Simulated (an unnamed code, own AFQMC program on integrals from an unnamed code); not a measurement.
# C₂H₂F₃O (doublet): quantum Monte Carlo beside coupled cluster as a free ligand, def2-SVP, part 2 of 2

unnamed code, Gaussian basis, and an in-house AFQMC program on its integrals; all values are calculated; def2-SVP, frozen cores. The steps go on from the part before.

## Step 7: wB97M-V (unrestricted)

Contents of in.yaml:

```yaml
crystal:
  periodic: [false, false, false]
  atoms:
    - {symbol: F, position_ang: [-1.499490, -1.141059, 2.168380]}
    - {symbol: C, position_ang: [-1.327045, -1.132862, 0.842280]}
    - {symbol: F, position_ang: [-2.483999, -0.798619, 0.276310]}
    - {symbol: F, position_ang: [-1.020576, -2.368989, 0.456841]}
    - {symbol: C, position_ang: [-0.225956, -0.149229, 0.473139]}
    - {symbol: O, position_ang: [0.034091, -0.061642, -0.842857]}
    - {symbol: H, position_ang: [-0.491443, 0.854495, 0.873887]}
    - {symbol: H, position_ang: [0.700919, -0.423495, 1.024719]}
basis:
  gaussian: {orbitals: def2-SVP}
magnetization: {spin_polarized: true, initial_magnetization: 1}
hamiltonian: {xc: {name: wB97M-V}}
output: {orbitals: {seedname: orbitals}}
```

On the command line:

```bash
$ dft run in.yaml --threads 1 --pin off --events-out ev --progress --plain --max-ram 8192MiB --backend cpu
```

The program printed:

```text
Functional definition: wB97M-V
  name "wB97M-V"
  cite "Mardirossian & Head-Gordon, J. Chem. Phys. 144, 214110 (2016) doi:10.1063/1.4952647"
  cite "Becke, J. Chem. Phys. 107, 8554 (1997) doi:10.1063/1.475007"
  cite "Vydrov & Van Voorhis, J. Chem. Phys. 133, 244103 (2010) doi:10.1063/1.3521275"
  # Of w^i u^j: cxij and so on, Table III.
  parameter omega = 0.3/bohr
  parameter cx = 0.15
  parameter cx01 = 1.007
  parameter cx10 = 0.259
  parameter css00 = 0.443
  parameter css04 = -1.437
  parameter css10 = -4.535
  parameter css20 = -3.390
  parameter css43 = 4.278
  parameter cos00 = 1.000
  parameter cos10 = 1.358
  parameter cos20 = 2.924
  parameter cos21 = -8.812
  parameter cos60 = -1.390
  parameter cos61 = 9.142
  parameter b = 6.0
  parameter c = 0.01
  gx(w, u) = 1 - cx + cx01*u + cx10*w
  gss(w, u) = css00 + css04*u^4 + css10*w + css20*w^2 + css43*w^4*u^3
  gos(w, u) = cos00 + cos10*w + (cos20 + cos21*u)*w^2 + (cos60 + cos61*u)*w^6
  exchange = spin_sum(e_x_unif_sr(omega)*gx(b97_w, b97_u_x)) + cx*exact_x_sr(omega) + exact_x_lr(omega)
  correlation = spin_sum(e_c_pw_mod_same_spin*gss(b97_w, b97_u_same))
      + integral(e_c_pw_mod_opposite_spin*gos(b97_w_opposite, b97_u_opposite)) + vv10(b, c)
914 factors; integrals over basis functions are off by at most 1.1e-3 eV
188 factors; integrals over basis functions are off by at most 5.3e-6 eV
mean field evaluation 1: about -12283.3476 eV, gradient 3.6e1 eV
mean field evaluation 2: about -12283.2994 eV, gradient 4.1e1 eV
mean field evaluation 4: about -12288.9181 eV, gradient 2.0e0 eV
mean field evaluation 8: about -12289.1317 eV, gradient 2.8e-1 eV
mean field evaluation 16: about -12289.1294 eV, gradient 6.3e-2 eV
mean field evaluation 32: about -12289.2245 eV, gradient 3.2e0 eV
mean field -12289.41203326 eV, -451.6275621597 hartree, gradient 8.2e-6 eV, S^2 0.752990; 2 other end points of the search recorded, 0 dependent functions left out
reference -12289.41205569 eV, -451.6275629840 hartree; 25, 24 occupied and 69, 70 virtual orbitals, 914 factors
Total energy: -12289.41205569 eV, -451.6275629840 hartree
```

Wall time 29 s (1 thread of AMD EPYC 7R13 (Zen 3), shared host); peak memory 2.3 GiB.

From the report: ⟨S²⟩ of the determinant 0.753 (pure doublet: 0.75).

## Step 8: B2PLYP (unrestricted)

Changes to in.yaml since step 7:

```diff
@@ -14,3 +14,3 @@
 magnetization: {spin_polarized: true, initial_magnetization: 1}
-hamiltonian: {xc: {name: wB97M-V}}
-output: {orbitals: {seedname: orbitals}}
+hamiltonian: {xc: {name: B2PLYP}}
+correlation: {electrons: outside_noble_gas}
```

The command is unchanged.

The program printed:

```text
Functional definition: B2PLYP
  name "B2PLYP"
  cite "Grimme, J. Chem. Phys. 124, 034108 (2006) doi:10.1063/1.2148954"
  cite "Becke, Phys. Rev. A 38, 3098 (1988) doi:10.1103/PhysRevA.38.3098"
  cite "Lee, Yang & Parr, Phys. Rev. B 37, 785 (1988) doi:10.1103/PhysRevB.37.785"
  parameter a = 0.53
  parameter c = 0.27
  exchange = (1 - a)*b88_x + a*exact_x
  correlation = (1 - c)*lyp_c + c*(mp2_os + mp2_ss)
914 factors; integrals over basis functions are off by at most 1.1e-3 eV
mean field evaluation 1: about -12270.2545 eV, gradient 3.1e1 eV
mean field evaluation 2: about -12270.3333 eV, gradient 3.1e1 eV
mean field evaluation 4: about -12274.2706 eV, gradient 2.7e0 eV
mean field evaluation 8: about -12274.3637 eV, gradient 4.2e-1 eV
mean field evaluation 16: about -12274.3664 eV, gradient 2.1e-2 eV
mean field evaluation 32: about -12274.3666 eV, gradient 2.3e-5 eV
mean field -12274.36664216 eV, -451.0746542347 hartree, gradient 4.9e-6 eV, S^2 0.754933; 2 other end points of the search recorded, 0 dependent functions left out
6 core orbitals not correlated: weight in the atoms' cores, before any rotation towards them, 1.000 or more for the frozen orbitals, at most 0.000 for the correlated occupied ones
reference -12274.36674126 eV, -451.0746578767 hartree; 19, 18 occupied and 69, 70 virtual orbitals, 914 factors
second order -31.15117269 eV of doubles, -0.00000000 eV of singles
Total energy: -12282.77755789 eV, -451.3837496867 hartree
```

Wall time 13 s (1 thread of AMD EPYC 7R13 (Zen 3), shared host); peak memory 2.3 GiB.

From the report: ⟨S²⟩ of the determinant 0.755 (pure doublet: 0.75).

## Step 9: Phaseless AFQMC, CISD trial on UHF

It reads the integrals that the CCSD(T) run on this determinant wrote.

On the command line:

```bash
$ afqmc ham --method phaseless --trial cisd --walkers 1200 --populations 20 --least-time 60 --time-step 0.005 --steps-per-block 50 --equilibration-blocks 28 --max-blocks 4000 --target-error 0.00022 --factor-cut 1e-05 --start spin_pure --seed 3054 --release-times 0.2,0.4,0.6 --release-step 0.02 --release-every 5 --taylor-order 6
```

The program printed:

```text
orbitals 88  electrons 19 18  factors 723 of 914
reference energy -449.68436909 Eh
CCSD correlation -0.98635971 Eh in 13 cycles, weight of the determinant in the CISD state 0.7913
energy of the start -450.669870 Eh
 block  time / (1/Eh)  mean weight  energy / Eh
     1     0.250  0.9985  -450.636994
     2     0.500  1.0005  -450.662315
     3     0.750  1.0007  -450.672038
     4     1.000  0.9990  -450.685659
     5     1.250  1.0009  -450.688466
     6     1.500  0.9997  -450.694898
     7     1.750  1.0005  -450.690897
     8     2.000  0.9999  -450.700034
     9     2.250  1.0009  -450.690036
    10     2.500  1.0006  -450.694881
    13     3.250  0.9995  -450.689948
    16     4.000  1.0000  -450.689917
    19     4.750  0.9991  -450.697955
    22     5.500  0.9996  -450.692084
    25     6.250  1.0003  -450.694031
    28     7.000  1.0016  -450.700280
    31     7.750  1.0003  -450.692921
    34     8.500  1.0016  -450.691028
    37     9.250  0.9985  -450.694334
    40    10.000  1.0006  -450.690484
    43    10.750  1.0010  -450.692134
    46    11.500  1.0003  -450.695591
    49    12.250  1.0003  -450.697804
    52    13.000  1.0006  -450.694948
    55    13.750  1.0005  -450.694396
    58    14.500  1.0011  -450.692572
    61    15.250  1.0010  -450.699084
    64    16.000  1.0012  -450.697174
    67    16.750  1.0003  -450.697440
    70    17.500  1.0007  -450.692049
    73    18.250  0.9992  -450.692042
    76    19.000  0.9996  -450.692086
    79    19.750  1.0001  -450.690876
    82    20.500  1.0008  -450.692723
    85    21.250  1.0002  -450.696241
    88    22.000  1.0012  -450.694954
    91    22.750  0.9995  -450.692172
    94    23.500  1.0007  -450.693497
    97    24.250  0.9986  -450.687945
   100    25.000  0.9991  -450.693284
   103    25.750  0.9998  -450.689401
   106    26.500  1.0005  -450.692886
   109    27.250  0.9998  -450.695258
   112    28.000  1.0006  -450.692282
   115    28.750  1.0001  -450.689863
   118    29.500  1.0006  -450.693924
   121    30.250  1.0000  -450.694121
   124    31.000  0.9995  -450.697392
   127    31.750  1.0003  -450.699353
   130    32.500  1.0009  -450.687524
   133    33.250  1.0006  -450.692814
   136    34.000  0.9998  -450.692087
   139    34.750  0.9999  -450.697302
   142    35.500  0.9991  -450.691809
   145    36.250  1.0000  -450.689248
error from the spread of 20 populations
released: time / (1/Eh)  energy / Eh  error  mean overlap
  0.20  -450.694647  0.000813  0.9982
  0.40  -450.694670  0.000772  0.9920
  0.60  -450.695125  0.001012  0.9873
energy -450.693511 +/- 0.000525 Eh
```

Energy -12263.9952 ± 0.0143 eV. Caveats: constraint bias not in the error; error above the target.

## Step 10: Phaseless AFQMC, single-determinant trial on UHF

It reads the integrals that the CCSD(T) run on this determinant wrote.

On the command line:

```bash
$ afqmc ham --method phaseless --trial hf --walkers 1200 --populations 20 --least-time 40 --time-step 0.005 --steps-per-block 20 --equilibration-blocks 112 --max-blocks 4000 --target-error 0.00108 --factor-cut 1e-05 --start spin_pure --seed 4981 --taylor-order 6
```

The program printed:

```text
orbitals 88  electrons 19 18  factors 723 of 914
reference energy -449.68436909 Eh
CCSD correlation -0.98635971 Eh in 13 cycles, weight of the determinant in the CISD state 0.7913
energy of the start -449.684632 Eh
 block  time / (1/Eh)  mean weight  energy / Eh
     1     0.100  1.0075  -450.046891
     2     0.200  1.0087  -450.266688
     3     0.300  1.0087  -450.411912
     4     0.400  1.0083  -450.478777
     5     0.500  1.0070  -450.549510
     6     0.600  1.0033  -450.586738
     7     0.700  1.0037  -450.617874
     8     0.800  1.0016  -450.629923
     9     0.900  1.0027  -450.664919
    10     1.000  1.0014  -450.656819
    17     1.700  1.0004  -450.682642
    25     2.500  0.9999  -450.680871
    33     3.300  1.0001  -450.698328
    41     4.100  1.0002  -450.712704
    49     4.900  1.0005  -450.685843
    57     5.700  1.0005  -450.737500
    65     6.500  0.9989  -450.684274
    73     7.300  0.9997  -450.678054
    81     8.100  0.9998  -450.698121
    89     8.900  0.9998  -450.689317
    97     9.700  1.0007  -450.682090
   105    10.500  1.0020  -450.702936
   113    11.300  1.0002  -450.684598
   121    12.100  0.9991  -450.697989
   129    12.900  0.9994  -450.687242
   137    13.700  1.0010  -450.698089
   145    14.500  0.9997  -450.702184
   153    15.300  1.0016  -450.706232
   161    16.100  0.9998  -450.684665
   169    16.900  0.9999  -450.687979
   177    17.700  1.0003  -450.711018
   185    18.500  1.0001  -450.695031
   193    19.300  1.0000  -450.687165
   201    20.100  0.9990  -450.693840
   209    20.900  0.9998  -450.711367
   217    21.700  0.9997  -450.699306
   225    22.500  0.9995  -450.669514
   233    23.300  1.0015  -450.695844
   241    24.100  0.9992  -450.687065
   249    24.900  0.9995  -450.729349
   257    25.700  0.9983  -450.703135
   265    26.500  0.9991  -450.702760
   273    27.300  1.0006  -450.728424
   281    28.100  0.9972  -450.676175
   289    28.900  1.0000  -450.680489
   297    29.700  1.0005  -450.696144
   305    30.500  1.0005  -450.702567
   313    31.300  1.0018  -450.709940
   321    32.100  0.9993  -450.679737
   329    32.900  1.0012  -450.694589
error from the spread of 20 populations
energy -450.695698 +/- 0.002037 Eh
```

Energy -12264.0547 ± 0.0554 eV. Caveats: constraint bias not in the error; error above the target.

## Step 11: AFQMC on the ladder

On the UHF determinant, counted from CCSD(T) (a yardstick, not exact):

```csv
level,energy (eV),from CCSD(T) (kJ/mol),statistical error (kJ/mol)
HF,-12236.5351,+2644.0,
MP2,-12262.4085,+147.6,
CCSD,-12263.3753,+54.3,
CCSD(T),-12263.9380,0.0,
"Phaseless AFQMC, CISD trial, step 0.005, 1200 walkers",-12263.9952,-5.5,1.4
"Phaseless AFQMC, single-determinant trial, step 0.005, 1200 walkers",-12264.0547,-11.3,5.3
```

The functionals' totals stand on their own zeros and serve differences with other points: PBE -12280.549 eV; r2SCAN -12287.313 eV; PBE0 -12280.713 eV; B3LYP -12292.761 eV; wB97M-V -12289.412 eV; B2PLYP -12282.778 eV.

## Step 12: What came out

What follows sums up all 2 parts.

| quantity | value |
| --- | --- |
| Phaseless AFQMC, CISD trial on UHF from CCSD(T) | -5.5 ± 1.4 kJ/mol |
| Phaseless AFQMC, single-determinant trial on UHF from CCSD(T) | -11.3 ± 5.3 kJ/mol |

In words: On UHF the phaseless walk with the CISD trial lies -5.5 kJ/mol from CCSD(T), 4 times its error bar. Error bars are statistical and leave out the constraint, the time step and what remains of the start.
